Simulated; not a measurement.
# C3H3N (acrylonitrile): levels of theory compared

Aim: a comparison of 6 runs (HF/STO-3G, PBE0/6-311+G**, r2SCAN/6-311+G**, revPBE/6-311+G**, wB97M-V/6-311+G**, RPA@PBE/6-311+G**) of C3H3N (acrylonitrile). 

The calculation is run with an electronic-structure code.

44 further runs of the same task are left out: 44 set aside as unsound or not needed.

**Experimental background.**

Vinyl cyanide (C₃H₃N), free molecule: rotational constants, level spacings and dipole moment

Q: What are the rotational constants of the ground vibrational state?
A: For the main isotopologue in the gas, rotational spectroscopy gives A = 49850.69655 ± 0.00043 MHz, B = 4971.212565 ± 0.000037 MHz and C = 4513.828516 ± 0.000039 MHz, quoted from earlier work [1]. These constants include zero-point motion, whose effect is far larger than the stated uncertainties. A calculated equilibrium geometry therefore needs a vibrational correction before the comparison means anything at this precision.

Q: How do the constants change when the molecule vibrates?
A: Coupled fits to laboratory spectra, largely broadband and taken at room temperature, show shifts in both directions [1]. In the ν₁₀ state all three constants fall, to A = 49550.03 ± 0.63, B = 4965.6692 ± 0.0098 and C = 4509.6228 ± 0.0013 MHz [1]. In the combination state ν₁₁ + ν₁₅ they rise, to 49890.72 ± 0.61, 4992.6723 ± 0.0070 and 4531.6029 ± 0.0013 MHz [1]. The largest changes are in A, which is 51864.336 ± 0.036 MHz in 2ν₁₅ but 47990.329 ± 0.047 MHz in 3ν₁₁ [1]. The ν₁₄ state lies between these two, at 50344.872 ± 0.021 MHz [1].

Q: Which vibrational energies are known from the same spectra?
A: Perturbations in the rotational spectrum fix the spacings between interacting levels very closely. The ν₁₁ + ν₁₅ level lies 2.391494 ± 0.000005 cm⁻¹ above ν₁₀, and 2ν₁₁ + ν₁₅ lies 6.44502 ± 0.00003 cm⁻¹ above ν₁₀ + ν₁₁ [1]. Above 2ν₁₅, ν₁₄ follows at 18.31812 ± 0.00002 cm⁻¹ and 3ν₁₁ at 23.16415 ± 0.00003 cm⁻¹ [1]. These are differences between anharmonic levels, not fundamental frequencies. Harmonic calculations can easily err by more than the smaller gaps, and may even reverse the order of the levels.

Q: What is the dipole moment?
A: The larger component, μₐ, is 3.815 ± 0.012 D from earlier laboratory work [2]. The smaller one, μ_b, is less settled: laboratory determinations quoted from 1985 and 2011 gave 0.894 ± 0.068 D and 0.687 ± 0.008 D [2]. Relative intensities of a-type and b-type lines from the cold interstellar cloud TMC-1 give 0.80 ± 0.03 D, with μₐ held at the laboratory value [2].

Q: Which value of μ_b suits a comparison best?
A: The astronomical study finds that the previously derived μ_b cannot reproduce its b-type intensities [2]. Its own result lies between the 1985 and 2011 values, and differs from the 2011 one by more than the combined uncertainties. Until the disagreement is resolved, a calculated μ_b is better set against the range of these three values than against the one with the smallest stated error.

Sources

[1] "Laboratory Characterization and Astrophysical Detection of Vibrationally Excited States of Vinyl Cyanide in Orion-KL" (2014, arXiv:1407.4363)
[2] "CN and CCH derivatives of ethylene and ethane: Confirmation of the detection of CH$_3$CH$_2$CCH in TMC-1" (2024, arXiv:2404.07585)

This is context; the session makes no direct comparison.

## Step 1: The system as given

C3H3N: 7 atoms, total charge 0, spin state singlet. SMILES: `C=CC#N`. One bond was lengthened or shortened from a relaxed shape.

Bond lengths: C1–C2 1.728 Å, C2–C3 1.423 Å, C3–N4 1.152 Å, C1–H5 1.083 Å, C1–H6 1.083 Å, C2–H7 1.085 Å. Angles: C1–C2–C3 122.7°, C2–C3–N4 178.9°, C1–C2–H7 121.5°, C3–C2–H7 115.8°, C2–C1–H5 121.6°, C2–C1–H6 120.6°, H5–C1–H6 117.9°.

## Step 2: A single-point energy at HF/STO-3G (run 1)

input.yaml reads:

```yaml
basis:
  gaussian: {orbitals: STO-3G}
crystal:
  periodic: [false, false, false]
  atoms:
    - {symbol: C, position_ang: [-0.814541, 1.046829, -0.542533]}
    - {symbol: C, position_ang: [0.371580, 0.105220, 0.289410]}
    - {symbol: C, position_ang: [0.413320, -1.315880, 0.218830]}
    - {symbol: N, position_ang: [0.465120, -2.465750, 0.175380]}
    - {symbol: H, position_ang: [-1.578331, 0.583969, -1.155273]}
    - {symbol: H, position_ang: [-0.814201, 2.126689, -0.464483]}
    - {symbol: H, position_ang: [1.135950, 0.570750, 0.902750]}
hamiltonian: {xc: hf}
accuracy: high
output: {orbitals: {seedname: orbitals}}
```

On the command line:

```console
dft run input.yaml --threads 1 --pin off --max-ram 3480MiB --events-out events.jsonl --progress --plain --runs-dir runs
```

The log of the run:

```text
Warning: RAYON_NUM_THREADS=1 ignored (pool sized by the plan → 1); use --threads N
Functional definition: HF
  name "HF"
  exchange = exact_x
  correlation = 0
428 factors; integrals over basis functions are off by at most 2.5e-9 eV
mean field evaluation 1: about -4553.6365 eV, gradient 3.4e1 eV
mean field evaluation 2: about -4553.6829 eV, gradient 3.4e1 eV
mean field evaluation 4: about -4557.4274 eV, gradient 2.8e0 eV
mean field evaluation 8: about -4557.4745 eV, gradient 3.1e-2 eV
mean field -4557.47147348 eV, -167.4839874854 hartree, gradient 2.5e-8 eV, S^2 0.000000; 0 other end points of the search recorded, 0 dependent functions left out
reference -4557.47147348 eV, -167.4839874854 hartree; 14, 14 occupied and 9, 9 virtual orbitals, 428 factors
Total energy: -4557.47147348 eV, -167.4839874854 hartree
```

Run time: 0.14 s. Hardware: 1 thread of Arm Neoverse V2, shared host.

## Step 3: The energy at PBE0/6-311+G(d,p) (run 2)

in.yaml reads:

```yaml
basis:
  gaussian:
    orbitals: 6-311+G_st__st_.json
crystal:
  periodic: [false, false, false]
  atoms:
    - {symbol: C, position_ang: [-0.814541, 1.046829, -0.542533]}
    - {symbol: C, position_ang: [0.371580, 0.105220, 0.289410]}
    - {symbol: C, position_ang: [0.413320, -1.315880, 0.218830]}
    - {symbol: "N", position_ang: [0.465120, -2.465750, 0.175380]}
    - {symbol: H, position_ang: [-1.578331, 0.583969, -1.155273]}
    - {symbol: H, position_ang: [-0.814201, 2.126689, -0.464483]}
    - {symbol: H, position_ang: [1.135950, 0.570750, 0.902750]}
hamiltonian:
  xc: {name: PBE0}
accuracy: high
output:
  orbitals: {seedname: orbitals}
```

The basis set 6-311+G** is read from a file made from the Basis Set Exchange's data (not shown).

On the command line:

```console
dft run in.yaml --threads 1 --pin off --max-ram 3480MiB --events-out events.jsonl --progress --plain --runs-dir runs
```

The log of the run:

```text
Warning: RAYON_NUM_THREADS=1 ignored (pool sized by the plan → 1); use --threads N
Functional definition: PBE0
  name "PBE0"
  parameter a = 0.25
  parameter kappa = 0.804
  parameter beta = 0.06672455060314922
  exchange = (1 - a)*pbe_x(kappa = kappa, mu = beta*pi^2/3) + a*exact_x
  correlation = pbe_c(beta = beta)
1940 factors; integrals over basis functions are off by at most 3.6e-9 eV
mean field evaluation 1: about -4636.5560 eV, gradient 4.6e1 eV
mean field evaluation 2: about -4627.8293 eV, gradient 7.0e1 eV
mean field evaluation 4: about -4641.4873 eV, gradient 6.0e0 eV
mean field evaluation 8: about -4641.5713 eV, gradient 3.0e-1 eV
mean field evaluation 16: about -4641.5715 eV, gradient 1.9e-5 eV
mean field -4641.57148057 eV, -170.5746057408 hartree, gradient 8.2e-8 eV, S^2 0.000000; 0 other end points of the search recorded, 0 dependent functions left out
reference -4641.57148483 eV, -170.5746058972 hartree; 14, 14 occupied and 92, 92 virtual orbitals, 1940 factors
Total energy: -4641.57148483 eV, -170.5746058972 hartree
```

Wall time 5.1 s (1 thread of Arm Neoverse V2, shared host); peak memory 0.28 GiB.

Runs 3 to 5 aren't shown in full; the table further down has their settings and results.

## Step 4: The energy at RPA@PBE/6-311+G(d,p) (run 6)

molecule.yaml reads:

```yaml
basis:
  gaussian:
    orbitals: 6-311+G_st__st_.json
crystal:
  periodic: [false, false, false]
  atoms:
    - {symbol: C, position_ang: [-0.814541, 1.046829, -0.542533]}
    - {symbol: C, position_ang: [0.371580, 0.105220, 0.289410]}
    - {symbol: C, position_ang: [0.413320, -1.315880, 0.218830]}
    - {symbol: N, position_ang: [0.465120, -2.465750, 0.175380]}
    - {symbol: H, position_ang: [-1.578331, 0.583969, -1.155273]}
    - {symbol: H, position_ang: [-0.814201, 2.126689, -0.464483]}
    - {symbol: H, position_ang: [1.135950, 0.570750, 0.902750]}
total_charge: 0
hamiltonian:
  xc: pbe
correlation:
  method: rpa
  frozen_orbitals: {C: 1, H: 0, "N": 1}
accuracy: high
```

The basis set 6-311+G** is read from a file made from the Basis Set Exchange's data (not shown).

On the command line:

```console
dft run molecule.yaml --threads 1 --pin off --max-ram 3480MiB --events-out events.jsonl --progress --plain --runs-dir runs
```

The log of the run, shortened:

```text
Warning: RAYON_NUM_THREADS=1 ignored (pool sized by the plan → 1); use --threads N
Functional definition: PBE
  name "PBE"
[...]
1940 factors; integrals over basis functions are off by at most 3.6e-9 eV
[...]
mean field -4641.76604060 eV, -170.5817556899 hartree, gradient 1.7e-8 eV, S^2 0.000000; 2 other end points of the search recorded, 0 dependent functions left out
4 core orbitals not correlated: weight in the atoms' cores, before any rotation towards them, 1.000 or more for the frozen orbitals, at most 0.000 for the correlated occupied ones
reference -4616.64132042 eV, -169.6584392535 hartree; 10, 10 occupied and 92, 92 virtual orbitals, 1940 factors
Total energy: -4642.06498054 eV, -170.5927415304 hartree
```

Run time: 11 s. Hardware: 1 thread of Arm Neoverse V2, shared host; peak memory 0.41 GiB.

## Step 5: All runs side by side

```csv
run,level,frozen core orbitals,energy (Eh),HOMO energy (eV),LUMO energy (eV),HOMO–LUMO gap (eV),wall time
1,HF/STO-3G,–,-167.483987,-6.69,3.81,10.50,0.14 s
2,PBE0/6-311+G**,–,-170.574606,-7.47,-3.24,4.23,5.1 s
3,r2SCAN/6-311+G**,–,-170.686868,-6.71,-4.01,2.71,9 s
4,revPBE/6-311+G**,–,-170.757997,-6.48,-3.99,2.49,4.8 s
5,wB97M-V/6-311+G**,–,-170.715813,-9.51,-1.21,8.30,45 s
6,RPA@PBE/6-311+G**,4,-170.592742,–,–,–,11 s
```

## Step 6: What came out

```
                               quantity          value
                    run 6: total energy  -170.59274 Eh
run 6: RPA correlation energy (valence)     -934.3 mEh
```

What this shows: Over runs 1, 2, 3, 4, 5 the HOMO–LUMO gap runs from 2.49 eV (revPBE/6-311+G**) to 10.50 eV (HF/STO-3G). The two ends differ in method and basis. Totals of different functionals can't be ranked against each other. In run 1 the basis is minimal, so the values are rough. All runs together took 75 s, the longest 45 s.
